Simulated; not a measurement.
# BeNa (doublet): PBE, BLYP, r2SCAN, B97M-V, PBE0, B3LYP, wB97M-V, B2PLYP over vertical spin and charge gaps, def2-QZVPP, part 2 of 3

Gaussian basis; def2-QZVPP, all electrons in the functionals, frozen cores in the correlation of double hybrids and RPA. The steps go on from the part before.

**14. B97M-V, charge 0, doublet**

Input file in.yaml:

```yaml
crystal:
  periodic: [false, false, false]
  atoms:
    - {symbol: Be, position_ang: [0.000000, 0.000000, 0.000000]}
    - {symbol: Na, position_ang: [0.000000, 0.000000, 2.901000]}
basis:
  gaussian: {orbitals: "def2-QZVPP.json"}
magnetization: {spin_polarized: true, initial_magnetization: 1}
hamiltonian: {xc: {name: B97M-V}}
```

Command:

```bash
$ dft run in.yaml --threads 1 --pin off --events-out ev --progress --plain --max-ram 2393MiB
```

The program printed, cut to the lines that bear on the results:

```text
Functional definition: B97M-V
  name "B97M-V"
  cite "Mardirossian & Head-Gordon, J. Chem. Phys. 142, 074111 (2015) doi:10.1063/1.4907719"
  cite "Becke, J. Chem. Phys. 107, 8554 (1997) doi:10.1063/1.475007"
  cite "Vydrov & Van Voorhis, J. Chem. Phys. 133, 244103 (2010) doi:10.1063/1.3521275"
  # Of w^i u^j: cxij and so on, Table III.
[...]
  gx(w, u) = cx00 + cx01*u + cx02*u^2 + (cx10 + cx11*u)*w
[...]
  gos(w, u) = cos00 + cos01*u + cos03*u^3 + cos10*w + cos32*w^3*u^2
[...]
      + integral(e_c_pw_mod_opposite_spin*gos(b97_w_opposite, b97_u_opposite)) + vv10(b, c)
507 factors; their error is unknown
[...]
mean field -4814.84494089 eV, -176.9422879587 hartree, gradient 7.7e-5 eV, S^2 0.754452; 4 other end points of the search recorded, 0 dependent functions left out
reference -4814.84500976 eV, -176.9422904896 hartree; 8, 7 occupied and 86, 87 virtual orbitals, 507 factors
Total energy: -4814.84500976 eV, -176.9422904896 hartree
```

It took 11 s on 1 thread of Arm Neoverse V2, shared host; peak memory 0.25 GiB.

From the report: ⟨S²⟩ of the determinant 0.754 (pure doublet: 0.75).

**15. B97M-V, charge 0, quartet**

Changes to in.yaml since step 14:

```diff
@@ -7,3 +7,3 @@
   gaussian: {orbitals: "def2-QZVPP.json"}
-magnetization: {spin_polarized: true, initial_magnetization: 1}
+magnetization: {spin_polarized: true, initial_magnetization: 3}
 hamiltonian: {xc: {name: B97M-V}}
```

Launched as before.

The program printed, cut to the lines that bear on the results:

```text
Functional definition: B97M-V
  name "B97M-V"
  cite "Mardirossian & Head-Gordon, J. Chem. Phys. 142, 074111 (2015) doi:10.1063/1.4907719"
  cite "Becke, J. Chem. Phys. 107, 8554 (1997) doi:10.1063/1.475007"
  cite "Vydrov & Van Voorhis, J. Chem. Phys. 133, 244103 (2010) doi:10.1063/1.3521275"
  # Of w^i u^j: cxij and so on, Table III.
[...]
  gx(w, u) = cx00 + cx01*u + cx02*u^2 + (cx10 + cx11*u)*w
[...]
  gos(w, u) = cos00 + cos01*u + cos03*u^3 + cos10*w + cos32*w^3*u^2
[...]
      + integral(e_c_pw_mod_opposite_spin*gos(b97_w_opposite, b97_u_opposite)) + vv10(b, c)
507 factors; their error is unknown
[...]
mean field -4812.43486528 eV, -176.8537193137 hartree, gradient 1.8e-5 eV, S^2 3.750468; 11 other end points of the search recorded, 0 dependent functions left out
reference -4812.43494000 eV, -176.8537220593 hartree; 9, 6 occupied and 85, 88 virtual orbitals, 507 factors
Total energy: -4812.43494000 eV, -176.8537220593 hartree
```

Wall time 24 s (1 thread of Arm Neoverse V2, shared host); peak memory 0.26 GiB.

From the report: ⟨S²⟩ of the determinant 3.750 (pure quartet: 3.75).

From charge 0, doublet: +2.410 eV.

**16. B97M-V, charge 1, singlet**

Changes to in.yaml since step 15:

```diff
@@ -7,3 +7,4 @@
   gaussian: {orbitals: "def2-QZVPP.json"}
-magnetization: {spin_polarized: true, initial_magnetization: 3}
+total_charge: 1
+magnetization: {spin_polarized: true, initial_magnetization: 0}
 hamiltonian: {xc: {name: B97M-V}}
```

Same command.

The program printed, cut to the lines that bear on the results:

```text
Functional definition: B97M-V
  name "B97M-V"
  cite "Mardirossian & Head-Gordon, J. Chem. Phys. 142, 074111 (2015) doi:10.1063/1.4907719"
  cite "Becke, J. Chem. Phys. 107, 8554 (1997) doi:10.1063/1.475007"
  cite "Vydrov & Van Voorhis, J. Chem. Phys. 133, 244103 (2010) doi:10.1063/1.3521275"
  # Of w^i u^j: cxij and so on, Table III.
[...]
  gx(w, u) = cx00 + cx01*u + cx02*u^2 + (cx10 + cx11*u)*w
[...]
  gos(w, u) = cos00 + cos01*u + cos03*u^3 + cos10*w + cos32*w^3*u^2
[...]
      + integral(e_c_pw_mod_opposite_spin*gos(b97_w_opposite, b97_u_opposite)) + vv10(b, c)
507 factors; their error is unknown
[...]
mean field -4809.75227080 eV, -176.7551357846 hartree, gradient 9.4e-6 eV, S^2 0.000000; 0 other end points of the search recorded, 0 dependent functions left out
reference -4809.75232386 eV, -176.7551377347 hartree; 7, 7 occupied and 87, 87 virtual orbitals, 507 factors
Total energy: -4809.75232386 eV, -176.7551377347 hartree
```

Run time: 5.5 s. Hardware: 1 thread of Arm Neoverse V2, shared host.

From the report: ⟨S²⟩ of the determinant 0.000 (pure singlet: 0.00).

From charge 0, doublet: +5.093 eV.

**17. B97M-V, charge 1, triplet**

Changes to in.yaml since step 16:

```diff
@@ -8,3 +8,3 @@
 total_charge: 1
-magnetization: {spin_polarized: true, initial_magnetization: 0}
+magnetization: {spin_polarized: true, initial_magnetization: 2}
 hamiltonian: {xc: {name: B97M-V}}
```

Launched as before.

The program printed, cut to the lines that bear on the results:

```text
Functional definition: B97M-V
  name "B97M-V"
  cite "Mardirossian & Head-Gordon, J. Chem. Phys. 142, 074111 (2015) doi:10.1063/1.4907719"
  cite "Becke, J. Chem. Phys. 107, 8554 (1997) doi:10.1063/1.475007"
  cite "Vydrov & Van Voorhis, J. Chem. Phys. 133, 244103 (2010) doi:10.1063/1.3521275"
  # Of w^i u^j: cxij and so on, Table III.
[...]
  gx(w, u) = cx00 + cx01*u + cx02*u^2 + (cx10 + cx11*u)*w
[...]
  gos(w, u) = cos00 + cos01*u + cos03*u^3 + cos10*w + cos32*w^3*u^2
[...]
      + integral(e_c_pw_mod_opposite_spin*gos(b97_w_opposite, b97_u_opposite)) + vv10(b, c)
507 factors; their error is unknown
[...]
mean field -4807.26613402 eV, -176.6637719433 hartree, gradient 9.0e-6 eV, S^2 2.000215; 4 other end points of the search recorded, 0 dependent functions left out
reference -4807.26621443 eV, -176.6637748983 hartree; 8, 6 occupied and 86, 88 virtual orbitals, 507 factors
Total energy: -4807.26621443 eV, -176.6637748983 hartree
```

Wall time 14 s (1 thread of Arm Neoverse V2, shared host); peak memory 0.25 GiB.

From the report: ⟨S²⟩ of the determinant 2.000 (pure triplet: 2.00).

From charge 0, doublet: +7.579 eV.

**18. PBE0, charge 0, doublet**

Input file in.yaml:

```yaml
crystal:
  periodic: [false, false, false]
  atoms:
    - {symbol: Be, position_ang: [0.000000, 0.000000, 0.000000]}
    - {symbol: Na, position_ang: [0.000000, 0.000000, 2.901000]}
basis:
  gaussian: {orbitals: "def2-QZVPP.json"}
magnetization: {spin_polarized: true, initial_magnetization: 1}
hamiltonian: {xc: {name: PBE0}}
output: {orbitals: {seedname: orbitals}}
```

The command is unchanged.

The program printed, cut to the lines that bear on the results:

```text
Functional definition: PBE0
  name "PBE0"
  cite "Adamo & Barone, J. Chem. Phys. 110, 6158 (1999) doi:10.1063/1.478522"
  cite "Perdew, Burke & Ernzerhof, Phys. Rev. Lett. 77, 3865 (1996) doi:10.1103/PhysRevLett.77.3865"
  parent pbe
[...]
507 factors; their error is unknown
[...]
mean field -4811.85629702 eV, -176.8324573221 hartree, gradient 2.0e-5 eV, S^2 0.775583; 2 other end points of the search recorded, 0 dependent functions left out
reference -4811.85633176 eV, -176.8324585990 hartree; 8, 7 occupied and 86, 87 virtual orbitals, 507 factors
Total energy: -4811.85633176 eV, -176.8324585990 hartree
```

Wall time 1.9 s (1 thread of Arm Neoverse V2, shared host).

From the report: ⟨S²⟩ of the determinant 0.776 (pure doublet: 0.75).

**19. PBE0, charge 0, quartet**

Changes to in.yaml since step 18:

```diff
@@ -7,3 +7,3 @@
   gaussian: {orbitals: "def2-QZVPP.json"}
-magnetization: {spin_polarized: true, initial_magnetization: 1}
+magnetization: {spin_polarized: true, initial_magnetization: 3}
 hamiltonian: {xc: {name: PBE0}}
```

Same command.

The program printed, cut to the lines that bear on the results:

```text
Functional definition: PBE0
  name "PBE0"
  cite "Adamo & Barone, J. Chem. Phys. 110, 6158 (1999) doi:10.1063/1.478522"
  cite "Perdew, Burke & Ernzerhof, Phys. Rev. Lett. 77, 3865 (1996) doi:10.1103/PhysRevLett.77.3865"
  parent pbe
[...]
507 factors; their error is unknown
[...]
mean field -4809.59575583 eV, -176.7493839658 hartree, gradient 2.4e-5 eV, S^2 3.750025; 9 other end points of the search recorded, 0 dependent functions left out
reference -4809.59579439 eV, -176.7493853827 hartree; 9, 6 occupied and 85, 88 virtual orbitals, 507 factors
Total energy: -4809.59579439 eV, -176.7493853827 hartree
```

Wall time 5.5 s (1 thread of Arm Neoverse V2, shared host).

From the report: ⟨S²⟩ of the determinant 3.750 (pure quartet: 3.75).

From charge 0, doublet: +2.261 eV.

**20. PBE0, charge 1, singlet**

Changes to in.yaml since step 19:

```diff
@@ -7,3 +7,4 @@
   gaussian: {orbitals: "def2-QZVPP.json"}
-magnetization: {spin_polarized: true, initial_magnetization: 3}
+total_charge: 1
+magnetization: {spin_polarized: true, initial_magnetization: 0}
 hamiltonian: {xc: {name: PBE0}}
```

The command is unchanged.

The program printed, cut to the lines that bear on the results:

```text
Functional definition: PBE0
  name "PBE0"
  cite "Adamo & Barone, J. Chem. Phys. 110, 6158 (1999) doi:10.1063/1.478522"
  cite "Perdew, Burke & Ernzerhof, Phys. Rev. Lett. 77, 3865 (1996) doi:10.1103/PhysRevLett.77.3865"
  parent pbe
[...]
507 factors; their error is unknown
[...]
mean field -4806.67571760 eV, -176.6420745399 hartree, gradient 1.8e-5 eV, S^2 0.000000; 2 other end points of the search recorded, 0 dependent functions left out
reference -4806.67574741 eV, -176.6420756354 hartree; 7, 7 occupied and 87, 87 virtual orbitals, 507 factors
Total energy: -4806.67574741 eV, -176.6420756354 hartree
```

Wall time 2.1 s (1 thread of Arm Neoverse V2, shared host).

From the report: ⟨S²⟩ of the determinant 0.000 (pure singlet: 0.00).

From charge 0, doublet: +5.181 eV.

**21. PBE0, charge 1, triplet**

Changes to in.yaml since step 20:

```diff
@@ -8,3 +8,3 @@
 total_charge: 1
-magnetization: {spin_polarized: true, initial_magnetization: 0}
+magnetization: {spin_polarized: true, initial_magnetization: 2}
 hamiltonian: {xc: {name: PBE0}}
```

Launched as before.

The program printed, cut to the lines that bear on the results:

```text
Functional definition: PBE0
  name "PBE0"
  cite "Adamo & Barone, J. Chem. Phys. 110, 6158 (1999) doi:10.1063/1.478522"
  cite "Perdew, Burke & Ernzerhof, Phys. Rev. Lett. 77, 3865 (1996) doi:10.1103/PhysRevLett.77.3865"
  parent pbe
[...]
507 factors; their error is unknown
[...]
mean field -4804.58675146 eV, -176.5653064503 hartree, gradient 2.2e-5 eV, S^2 2.000012; 1 other end points of the search recorded, 0 dependent functions left out
reference -4804.58679663 eV, -176.5653081102 hartree; 8, 6 occupied and 86, 88 virtual orbitals, 507 factors
Total energy: -4804.58679663 eV, -176.5653081102 hartree
```

Run time: 1.7 s. Hardware: 1 thread of Arm Neoverse V2, shared host.

From the report: ⟨S²⟩ of the determinant 2.000 (pure triplet: 2.00).

From charge 0, doublet: +7.270 eV.

**22. B3LYP, charge 0, doublet**

Input file in.yaml:

```yaml
crystal:
  periodic: [false, false, false]
  atoms:
    - {symbol: Be, position_ang: [0.000000, 0.000000, 0.000000]}
    - {symbol: Na, position_ang: [0.000000, 0.000000, 2.901000]}
basis:
  gaussian: {orbitals: "def2-QZVPP.json"}
magnetization: {spin_polarized: true, initial_magnetization: 1}
hamiltonian: {xc: {name: B3LYP}}
```

Same command.

The program printed, cut to the lines that bear on the results:

```text
Functional definition: B3LYP
  name "B3LYP"
  cite "Stephens, Devlin, Chabalowski & Frisch, J. Phys. Chem. 98, 11623 (1994) doi:10.1021/j100096a001"
  cite "Becke, Phys. Rev. A 38, 3098 (1988) doi:10.1103/PhysRevA.38.3098"
  cite "Lee, Yang & Parr, Phys. Rev. B 37, 785 (1988) doi:10.1103/PhysRevB.37.785"
  cite "Vosko, Wilk & Nusair, Can. J. Phys. 58, 1200 (1980) doi:10.1139/p80-159"
[...]
507 factors; their error is unknown
[...]
mean field -4815.95739761 eV, -176.9831699891 hartree, gradient 2.2e-6 eV, S^2 0.766883; 2 other end points of the search recorded, 0 dependent functions left out
reference -4815.95759218 eV, -176.9831771393 hartree; 8, 7 occupied and 86, 87 virtual orbitals, 507 factors
Total energy: -4815.95759218 eV, -176.9831771393 hartree
```

Run time: 2.2 s. Hardware: 1 thread of Arm Neoverse V2, shared host.

From the report: ⟨S²⟩ of the determinant 0.767 (pure doublet: 0.75).

**23. B3LYP, charge 0, quartet**

Changes to in.yaml since step 22:

```diff
@@ -7,3 +7,3 @@
   gaussian: {orbitals: "def2-QZVPP.json"}
-magnetization: {spin_polarized: true, initial_magnetization: 1}
+magnetization: {spin_polarized: true, initial_magnetization: 3}
 hamiltonian: {xc: {name: B3LYP}}
```

Launched as before.

The program printed, cut to the lines that bear on the results:

```text
Functional definition: B3LYP
  name "B3LYP"
  cite "Stephens, Devlin, Chabalowski & Frisch, J. Phys. Chem. 98, 11623 (1994) doi:10.1021/j100096a001"
  cite "Becke, Phys. Rev. A 38, 3098 (1988) doi:10.1103/PhysRevA.38.3098"
  cite "Lee, Yang & Parr, Phys. Rev. B 37, 785 (1988) doi:10.1103/PhysRevB.37.785"
  cite "Vosko, Wilk & Nusair, Can. J. Phys. 58, 1200 (1980) doi:10.1139/p80-159"
[...]
507 factors; their error is unknown
[...]
mean field -4813.46605887 eV, -176.8916149789 hartree, gradient 6.3e-6 eV, S^2 3.750010; 9 other end points of the search recorded, 0 dependent functions left out
reference -4813.46629493 eV, -176.8916236542 hartree; 9, 6 occupied and 85, 88 virtual orbitals, 507 factors
Total energy: -4813.46629493 eV, -176.8916236542 hartree
```

Run time: 6 s. Hardware: 1 thread of Arm Neoverse V2, shared host.

From the report: ⟨S²⟩ of the determinant 3.750 (pure quartet: 3.75).

From charge 0, doublet: +2.491 eV.

**24. B3LYP, charge 1, singlet**

Changes to in.yaml since step 23:

```diff
@@ -7,3 +7,4 @@
   gaussian: {orbitals: "def2-QZVPP.json"}
-magnetization: {spin_polarized: true, initial_magnetization: 3}
+total_charge: 1
+magnetization: {spin_polarized: true, initial_magnetization: 0}
 hamiltonian: {xc: {name: B3LYP}}
```

The command is unchanged.

The program printed, cut to the lines that bear on the results:

```text
Functional definition: B3LYP
  name "B3LYP"
  cite "Stephens, Devlin, Chabalowski & Frisch, J. Phys. Chem. 98, 11623 (1994) doi:10.1021/j100096a001"
  cite "Becke, Phys. Rev. A 38, 3098 (1988) doi:10.1103/PhysRevA.38.3098"
  cite "Lee, Yang & Parr, Phys. Rev. B 37, 785 (1988) doi:10.1103/PhysRevB.37.785"
  cite "Vosko, Wilk & Nusair, Can. J. Phys. 58, 1200 (1980) doi:10.1139/p80-159"
[...]
507 factors; their error is unknown
[...]
mean field -4810.71088776 eV, -176.7903643084 hartree, gradient 2.0e-5 eV, S^2 0.000000; 2 other end points of the search recorded, 0 dependent functions left out
reference -4810.71109410 eV, -176.7903718909 hartree; 7, 7 occupied and 87, 87 virtual orbitals, 507 factors
Total energy: -4810.71109410 eV, -176.7903718909 hartree
```

Wall time 2.9 s (1 thread of Arm Neoverse V2, shared host).

From the report: ⟨S²⟩ of the determinant 0.000 (pure singlet: 0.00).

From charge 0, doublet: +5.246 eV.

(Part 2 of 3 ends here.)
